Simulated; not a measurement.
Bi2Se3 in space group R-3m (No. 166; Bi on 6c, Se on 3a, Se on 6c), PBE+D3(BJ) in a plane-wave PAW code, all energies at zero smearing, with the estimated change up to a 700 eV cutoff added, with one set of potentials and settings (totals compare only within such a set). Cell of 5 atoms (2 Bi, 3 Se): -41204.225 eV.

```
element              reference phase  E (eV/atom)
-------  ---------------------------  -----------
Bi         R-3m, 2 atoms in the cell  -12397.0013
Se       P3_121, 3 atoms in the cell   -5469.4069
```

Formation energy per atom, worked out: (-41204.225 − 2×(-12397.0013) − 3×(-5469.4069))/5 = -0.400 eV/atom (-39 kJ per mol of atoms), at 0 K, without zero-point energy or fitted corrections.

Measured, for comparison: ΔH_f (eV/atom) -0.29 [room temperature; 298 K; as given in Amanda Wang, Ryan Kingsbury, Matthew McDermott et al., Scientific Reports (2021), doi:10.1038/s41598-021-94550-5] against -0.40. The calculation is for a static lattice.

The cell was relaxed with PBE+D3(BJ) under the symmetry of its start. The references are the lowest solids computed at this level, not always the standard phases. Scalar-relativistic: spin–orbit coupling is off unless named, which matters more the heavier the elements.

Potentials: the later of the program's two PAW sets.
